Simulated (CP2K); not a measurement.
# C2H4O (oxirane) at PM3

What is the vertical ionisation energy of C2H4O (oxirane) at PM3? 

Program for the calculation: CP2K 2026.2.

4 further runs of the same task are left out: 4 that didn't finish.

**The experiment to reproduce.**

NIST CCCBDB quotes, for the gas: dipole moment 1.89 D.

The results are compared with them further down.

## Step 1: Starting point

C2H4O: 7 atoms, total charge 0, spin state singlet. As SMILES, `C1CO1`. The shape is that of a PBE0-D4/def2-TZVP optimisation.

Bond lengths: C1–C2 1.458 Å, C1–O3 1.416 Å, C2–O3 1.416 Å, C1–H4 1.087 Å, C1–H5 1.087 Å, C2–H6 1.087 Å, C2–H7 1.087 Å. Some angles: C1–C2–O3 59.0°, C2–C1–O3 59.0°, C1–O3–C2 62.0°, C1–C2–H6 119.5°, C1–C2–H7 119.5°, O3–C2–H6 115.3°, O3–C2–H7 115.3°, C2–C1–H4 119.5°, C2–C1–H5 119.5°, O3–C1–H4 115.3°.

## Step 2: A single-point energy at PM3

The input, molecule.xyz:

```xyz
7

C     -0.604500    -0.272900    -0.303700
C      0.650000     0.164200     0.297000
O     -0.339900     1.100600    -0.086300
H     -0.619200    -0.584700    -1.344900
H     -1.378400    -0.703100     0.326900
H      0.797000     0.054800     1.368500
H      1.556200     0.173200    -0.303300
```

The input, mol.inp:

```
&GLOBAL
  PROJECT mol
  RUN_TYPE ENERGY
  PRINT_LEVEL MEDIUM
&END GLOBAL
&FORCE_EVAL
  METHOD QUICKSTEP
  &DFT
    ! Quickstep
    &QS
      METHOD PM3
      EPS_DEFAULT 1.0E-10
      &SE
        &COULOMB
          CUTOFF [angstrom] 50
          RC_RANGE [angstrom] 0
        &END COULOMB
        &EXCHANGE
          CUTOFF [angstrom] 50
          RC_RANGE [angstrom] 0
        &END EXCHANGE
      &END SE
    &END QS
    ! isolated system
    &POISSON
      PERIODIC NONE
      POISSON_SOLVER ANALYTIC
    &END POISSON
    &SCF
      SCF_GUESS ATOMIC
      EPS_SCF 1.0E-07
      MAX_SCF 80
      ADDED_MOS 4
      &DIAGONALIZATION
        ALGORITHM STANDARD
      &END DIAGONALIZATION
      &MIXING
        METHOD DIRECT_P_MIXING
        ALPHA 0.4
      &END MIXING
    &END SCF
    ! extra output
    &PRINT
      &MOMENTS
        PERIODIC F
        REFERENCE COM
        MAX_MOMENT 1
      &END MOMENTS
      &MO ON
        ENERGIES T
        OCCUPATION_NUMBERS T
        NDIGITS 6
        &EACH
          QS_SCF 0
        &END EACH
        ADD_LAST NUMERIC
      &END MO
      &HIRSHFELD OFF
      &END HIRSHFELD
    &END PRINT
  &END DFT
  &SUBSYS
    &CELL
      ABC 10.9 9.8 10.7
      PERIODIC NONE
    &END CELL
    &TOPOLOGY
      COORD_FILE_NAME molecule.xyz
      COORD_FILE_FORMAT XYZ
      &CENTER_COORDINATES
      &END CENTER_COORDINATES
    &END TOPOLOGY
  &END SUBSYS
&END FORCE_EVAL
```

Command:

```bash
OMP_NUM_THREADS=1 cp2k.psmp mol.inp > mol.out
```

The program printed:

```text
CP2K| version string:                                       CP2K version 2026.2
[...]
 GLOBAL| Method name                                                        CP2K
[...]
 GLOBAL| Run type                                                         ENERGY
[...]
                             - Atoms:                                          7
[...]
                             - Spherical basis functions:                     16
[...]
 Number of electrons:                                                         18
[...]
     1 P_Mix/Diag. 0.40E+00    0.0     0.78442794       -16.8157495233 -1.68E+01
[...]
    17 DIIS/Diag.  0.31E-07    0.0     0.00000002       -21.7126395524 -5.68E-14
  *** SCF run converged in    17 steps ***
  Core-core repulsion energy [eV]:                            962.25813383322509
  Core Hamiltonian energy [eV]:                              -926.38513475011985
  Two-electron integral energy [eV]:                        -1253.40793696553555
  Electronic energy [eV]:                                   -1553.08910323288774
  Total energy [eV]:                                         -590.83096939966254
  Atomic reference energy [eV]:                               590.53645487273172
  Heat of formation [kcal/mol]:                                -6.79166687357864
[...]
 SE_DIPOLE| Moment [Debye]         -0.52602788       1.67526236      -0.12035449
 SE_DIPOLE| Derivative [a.u.]       0.00000000       0.00000000       0.00000000
 ENERGY| Total FORCE_EVAL ( QS ) energy [hartree]            -21.712639552409534
[...]
```

Run time: 0.2 s. Hardware: 1 thread of Arm Neoverse V2, shared host.

## Step 3: The doublet cation

molecule.xyz is that of step 2.

The input, run.inp:

```
&global
  project run
  run_type ENERGY
  print_level MEDIUM
&end global
&force_eval
  method Quickstep
  &dft
    charge 1
    multiplicity 2
    unrestricted_kohn_sham T
    &qs
      method PM3
      eps_default 1.0E-10
      &se
        &coulomb
          cutoff [angstrom] 50
          rc_range [angstrom] 0
        &end coulomb
        &exchange
          cutoff [angstrom] 50
          rc_range [angstrom] 0
        &end exchange
      &end se
    &end qs
    &poisson
      periodic NONE
      poisson_solver ANALYTIC
    &end poisson
    # SCF settings
    &scf
      scf_guess ATOMIC
      eps_scf 1.0E-07
      max_scf 40
      &ot ON
        minimizer CG
        preconditioner FULL_SINGLE_INVERSE
      &end ot
      &outer_scf
        eps_scf 1.0E-07
        max_scf 10
      &end outer_scf
    &end scf
    # extra output
    &print
      &moments
        periodic F
        reference COM
        max_moment 1
      &end moments
      &mo_cubes
        nlumo 3
        nhomo -1
        write_cube F
      &end mo_cubes
      &hirshfeld OFF
      &end hirshfeld
    &end print
  &end dft
  &subsys
    # vacuum box
    &cell
      abc [angstrom] 10.9 9.8 10.7
      periodic NONE
    &end cell
    &topology
      coord_file_name molecule.xyz
      coord_file_format XYZ
      &center_coordinates
      &end center_coordinates
    &end topology
  &end subsys
&end force_eval
```

Command:

```bash
OMP_NUM_THREADS=1 cp2k.psmp run.inp > run.out
```

The program printed:

```text
CP2K| version string:                                       CP2K version 2026.2
[...]
 GLOBAL| Method name                                                        CP2K
[...]
 GLOBAL| Run type                                                         ENERGY
[...]
                             - Atoms:                                          7
[...]
                             - Spherical basis functions:                     16
[...]
 Number of electrons:                                                          9
[...]
     1 OT CG       0.80E-01    0.0     0.23756778       -17.1972428129 -1.72E+01
[...]
    19 OT CG       0.49E+00    0.0     0.00000006       -21.3151930398 -1.46E-12
  *** SCF run converged in    19 steps ***
  Core-core repulsion energy [eV]:                            962.25813383322509
  Core Hamiltonian energy [eV]:                              -881.65093353727116
  Two-electron integral energy [eV]:                        -1321.24620015454389
  Electronic energy [eV]:                                   -1542.27403361454321
  Total energy [eV]:                                         -580.01589978131801
  Atomic reference energy [eV]:                               590.53645487273172
  Heat of formation [kcal/mol]:                               242.60978312560377
[...]
 SE_DIPOLE| Moment [Debye]         -0.29479901       0.93826512      -0.06762837
 SE_DIPOLE| Derivative [a.u.]       0.00000000       0.00000000       0.00000000
 *** WARNING in qs_scf_post_se.F:140 :: Printing of MO cube files not ***
 *** implemented for Semi-Empirical method.                           ***
 ENERGY| Total FORCE_EVAL ( QS ) energy [hartree]            -21.315193039753076
[...]
```

Wall time 1 s (1 thread of Arm Neoverse V2, shared host).

## Step 4: Outcome

At PM3:

| quantity | value |
| --- | --- |
| singlet C2H4O: total energy | -21.71264 Eh |
| singlet C2H4O: dipole moment | 1.76 D |
| singlet C2H4O: HOMO energy | -11.37 eV |
| singlet C2H4O: LUMO energy | 2.53 eV |
| singlet C2H4O: HOMO–LUMO gap | 13.90 eV |
| singlet C2H4O: heat of formation | -6.8 kcal/mol |
| doublet cation: total energy | -21.31519 Eh |
| doublet cation: heat of formation | 242.6 kcal/mol |
| vertical ionisation energy (to the doublet cation) | 10.815 eV |

What this shows: Removing an electron at fixed nuclei costs 10.82 eV (249 kcal/mol). The measured dipole moment is 1.89 D (NIST CCCBDB); the computed value is 0.13 D (7 %) too low.
